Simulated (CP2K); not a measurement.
**PBE/TZV2P-MOLOPT-PBE-GTH (core potential) run of CHCl3 (chloroform)**

Aim: the vertical singlet–triplet gap of CHCl3 (chloroform) at PBE/TZV2P-MOLOPT-PBE-GTH (core potential), from 2 runs. 

Program for the calculation: CP2K 2026.2.

2 further runs of the same task are left out: 2 that didn't finish.

**The experiment to reproduce.**

From NIST CCCBDB, for the gas: dipole moment 1.01 D.

How close the calculation comes is told below.

## (1) The system as given

CHCl3: 5 atoms, total charge 0, spin state singlet. As SMILES, `ClC(Cl)Cl`. Geometry: relaxed at PBE0-D4/def2-TZVP.

Bond lengths: Cl1–C2 1.759 Å, C2–Cl3 1.759 Å, C2–Cl4 1.759 Å, C2–H5 1.085 Å. Angles: Cl1–C2–Cl3 111.2°, Cl1–C2–Cl4 111.2°, Cl3–C2–Cl4 111.1°, Cl1–C2–H5 107.7°, Cl3–C2–H5 107.7°, Cl4–C2–H5 107.7°.

## (2) A single-point energy at PBE/TZV2P-MOLOPT-PBE-GTH (core potential)

File job.inp:

```
&GLOBAL
    PROJECT_NAME job
    RUN_TYPE ENERGY
    PRINT_LEVEL MEDIUM
&END GLOBAL
&FORCE_EVAL
    METHOD Quickstep
    &DFT
        BASIS_SET_FILE_NAME BASIS_MOLOPT_UZH
        POTENTIAL_FILE_NAME POTENTIAL_UZH
        &QS
            METHOD GPW
            EPS_DEFAULT 1.0E-10
        &END QS
        ! plane-wave cutoff in Ry
        &MGRID
            CUTOFF 400
            REL_CUTOFF 50
            NGRIDS 4
        &END MGRID
        ! isolated system
        &POISSON
            PERIODIC NONE
            POISSON_SOLVER MULTIPOLE
        &END POISSON
        ! self-consistent field
        &SCF
            SCF_GUESS ATOMIC
            EPS_SCF 1.0E-06
            MAX_SCF 50
            &OT
                MINIMIZER CG
                PRECONDITIONER FULL_ALL
            &END OT
            &OUTER_SCF
                EPS_SCF 1.0E-06
                MAX_SCF 5
            &END OUTER_SCF
        &END SCF
        ! functional
        &XC
            &XC_FUNCTIONAL PBE
            &END XC_FUNCTIONAL
        &END XC
        ! extra output
        &PRINT
            &MOMENTS
                PERIODIC F
                REFERENCE COM
                MAX_MOMENT 1
            &END MOMENTS
            &MO_CUBES
                NLUMO 1
                NHOMO -1
                WRITE_CUBE F
            &END MO_CUBES
            &HIRSHFELD OFF
            &END HIRSHFELD
        &END PRINT
    &END DFT
    ! atoms, cell and kinds
    &SUBSYS
        &CELL
            ABC 9.4 9.2 9.8
            PERIODIC NONE
        &END CELL
        &COORD
            Cl    -0.671480     0.393200     1.545220
            C      0.050100     0.086910    -0.029470
            Cl     1.233860    -1.211460     0.056410
            Cl    -1.182490    -0.256800    -1.236530
            H      0.570000     0.988150    -0.335650
        &END COORD
        &TOPOLOGY
            &CENTER_COORDINATES
            &END CENTER_COORDINATES
        &END TOPOLOGY
        &KIND Cl
            BASIS_SET TZV2P-MOLOPT-PBE-GTH-q7
            POTENTIAL GTH-PBE-q7
        &END KIND
        &KIND C
            BASIS_SET TZV2P-MOLOPT-PBE-GTH-q4
            POTENTIAL GTH-PBE-q4
        &END KIND
        &KIND H
            BASIS_SET TZV2P-MOLOPT-PBE-GTH-q1
            POTENTIAL GTH-PBE-q1
        &END KIND
    &END SUBSYS
&END FORCE_EVAL
```

The run is started by

```
$ OMP_NUM_THREADS=1 cp2k.psmp job.inp > job.out
```

Standard output:

```text
CP2K| version string:                                       CP2K version 2026.2
[...]
 GLOBAL| Method name                                                        CP2K
[...]
 GLOBAL| Run type                                                         ENERGY
[...]
 DFT| Spin restricted Kohn-Sham (RKS) calculation                            RKS
 DFT| Multiplicity                                                             1
[...]
 DFT| Charge                                                                   0
[...]
 FUNCTIONAL| PBE:
 QS| Method:                                                                 GPW
[...]
 QS| Density cutoff [a.u.]:                                                200.0
[...]
 QS| Relative density cutoff [a.u.]:                                        25.0
[...]
                             - Atoms:                                          5
[...]
                             - Spherical basis functions:                    130
[...]
 Number of electrons:                                                         26
[...]
     1 OT CG       0.15E+00    1.1     0.10871397       -49.7652303423 -4.98E+01
[...]
    19 OT CG       0.86E-01    1.1     0.00000083       -51.2153572975 -1.57E-10
  *** SCF run converged in    19 steps ***
[...]
  Overlap energy of the core charge distribution:               0.00000038247939
  Self energy of the core charge distribution:               -115.84304911836108
  Core Hamiltonian energy:                                     27.76376480250374
  Hartree energy:                                              47.65436607432107
  Exchange-correlation energy:                                -10.79043943847895
  Total energy:                                               -51.21535729753582
[...]
                     Mulliken Population Analysis
 #  Atom  Element  Kind  Atomic population                           Net charge
       1     Cl       1          7.186992                             -0.186992
       2     C        2          3.573644                              0.426356
       3     Cl       1          7.187932                             -0.187932
       4     Cl       1          7.187948                             -0.187948
       5     H        3          0.863483                              0.136517
 # Total charge                             26.000000                  0.000000
[...]
  Dipole moment [Debye]
    X=  0.5042972E+00 Y=  0.8754050E+00 Z= -0.2859956E+00  Total=      1.0499729
[...]
 WARNING : did not converge in ot_eigensolver
 number of iterations          299  exceeded maximum
 current gradient / target gradient   6.5488803313917075E-005  /    1.0000000000000001E-005
[...]
 HOMO - LUMO gap [eV] :    5.491839
 ENERGY| Total FORCE_EVAL ( QS ) energy [hartree]            -51.215357297535817
[...]
```

It took 36 s on 1 thread of Arm Neoverse V1, shared host; peak memory 0.72 GiB.

## (3) The triplet at the same level

File molecule.xyz:

```xyz
5

Cl    -0.671480     0.393200     1.545220
C      0.050100     0.086910    -0.029470
Cl     1.233860    -1.211460     0.056410
Cl    -1.182490    -0.256800    -1.236530
H      0.570000     0.988150    -0.335650
```

File qs.inp:

```
&FORCE_EVAL
  METHOD Quickstep
  &DFT
    BASIS_SET_FILE_NAME BASIS_MOLOPT_UZH
    POTENTIAL_FILE_NAME POTENTIAL_UZH
    MULTIPLICITY 3
    UKS T
    &QS
      METHOD GPW
      EPS_DEFAULT 1.0E-10
    &END QS
    &MGRID
      CUTOFF 400
      REL_CUTOFF 50
      NGRIDS 4
    &END MGRID
    &POISSON
      PERIODIC NONE
      POISSON_SOLVER MULTIPOLE
    &END POISSON
    &SCF
      SCF_GUESS ATOMIC
      EPS_SCF 1.0E-06
      MAX_SCF 40
      &OT
        MINIMIZER CG
        PRECONDITIONER FULL_SINGLE_INVERSE
      &END OT
      &OUTER_SCF
        EPS_SCF 1.0E-06
        MAX_SCF 10
      &END OUTER_SCF
    &END SCF
    &XC
      &XC_FUNCTIONAL PBE
      &END XC_FUNCTIONAL
    &END XC
    &PRINT
      &MOMENTS
        PERIODIC F
        REFERENCE COM
        MAX_MOMENT 1
      &END MOMENTS
      &MO_CUBES
        NLUMO 3
        NHOMO -1
        WRITE_CUBE F
      &END MO_CUBES
      &HIRSHFELD OFF
      &END HIRSHFELD
    &END PRINT
  &END DFT
  &SUBSYS
    &CELL
      ABC 9.4 9.2 9.8
      PERIODIC NONE
    &END CELL
    &TOPOLOGY
      COORD_FILE_NAME molecule.xyz
      COORD_FILE_FORMAT XYZ
      &CENTER_COORDINATES
      &END CENTER_COORDINATES
    &END TOPOLOGY
    &KIND Cl
      BASIS_SET TZV2P-MOLOPT-PBE-GTH-q7
      POTENTIAL GTH-PBE-q7
    &END KIND
    &KIND C
      BASIS_SET TZV2P-MOLOPT-PBE-GTH-q4
      POTENTIAL GTH-PBE-q4
    &END KIND
    &KIND H
      BASIS_SET TZV2P-MOLOPT-PBE-GTH-q1
      POTENTIAL GTH-PBE-q1
    &END KIND
  &END SUBSYS
&END FORCE_EVAL

&GLOBAL
  PROJECT_NAME qs
  RUN_TYPE ENERGY
  PRINT_LEVEL MEDIUM
&END GLOBAL
```

The run is started by

```
$ OMP_NUM_THREADS=1 cp2k.psmp -i qs.inp > qs.out 2>&1
```

Standard output:

```text
CP2K| version string:                                       CP2K version 2026.2
[...]
 GLOBAL| Method name                                                        CP2K
[...]
 GLOBAL| Run type                                                         ENERGY
[...]
 DFT| Spin unrestricted (spin-polarized) Kohn-Sham calculation               UKS
 DFT| Multiplicity                                                             3
[...]
 DFT| Charge                                                                   0
[...]
 FUNCTIONAL| PBE:
 QS| Method:                                                                 GPW
[...]
 QS| Density cutoff [a.u.]:                                                200.0
[...]
 QS| Relative density cutoff [a.u.]:                                        25.0
[...]
                             - Atoms:                                          5
[...]
                             - Spherical basis functions:                    130
[...]
 Number of electrons:                                                         14
[...]
     1 OT CG       0.80E-01    1.7     0.04710074       -49.5331887258 -4.95E+01
[...]
    24 OT CG       0.82E-01    1.8     0.00000073       -51.0166652935 -2.70E-10
  *** SCF run converged in    24 steps ***
[...]
  Overlap energy of the core charge distribution:               0.00000038247939
  Self energy of the core charge distribution:               -115.84304911836108
  Core Hamiltonian energy:                                     28.01494020592409
  Hartree energy:                                              47.60536668147976
  Exchange-correlation energy:                                -10.79392344499634
  Total energy:                                               -51.01666529347417
[...]
                     Mulliken Population Analysis
 #  Atom  Element  Kind  Atomic population (alpha,beta) Net charge  Spin moment
       1     Cl       1         3.853581     3.304821    -0.158402     0.548759
       2     C        2         2.016568     1.635649     0.347783     0.380919
       3     Cl       1         3.854647     3.305802    -0.160448     0.548845
       4     Cl       1         3.853867     3.305325    -0.159191     0.548542
       5     H        3         0.421338     0.448403     0.130259    -0.027066
 # Total charge and spin       14.000000    12.000000    -0.000000     2.000000
[...]
  Dipole moment [Debye]
    X=  0.4288219E+00 Y=  0.7694857E+00 Z= -0.2497228E+00  Total=      0.9156189
[...]
 HOMO - LUMO gap [eV] :    0.385027
 ENERGY| Total FORCE_EVAL ( QS ) energy [hartree]            -51.016665293474169
[...]
```

Run time: 3.1 min. Hardware: 1 thread of Arm Neoverse V1, shared host; peak memory 0.92 GiB.

## (4) What came out

At PBE/TZV2P-MOLOPT-PBE-GTH (core potential):

```
                                        quantity         value
                           singlet: total energy  -51.21536 Eh
                          singlet: dipole moment        1.05 D
                            singlet: HOMO energy      -7.37 eV
                            singlet: LUMO energy      -1.88 eV
                          singlet: HOMO–LUMO gap       5.49 eV
                           triplet: total energy  -51.01667 Eh
                          triplet: dipole moment        0.92 D
     triplet: HOMO energy (highest over α and β)      -1.98 eV
                                   triplet: ⟨S²⟩         2.003
vertical energy of the triplet above the singlet      5.407 eV
```

What this shows: At this shape the triplet lies 5.41 eV (125 kcal/mol) above the singlet. At PBE/TZV2P-MOLOPT-PBE-GTH: The measured dipole moment is 1.01 D (NIST CCCBDB); the computed value is 0.04 D (4 %) too high.
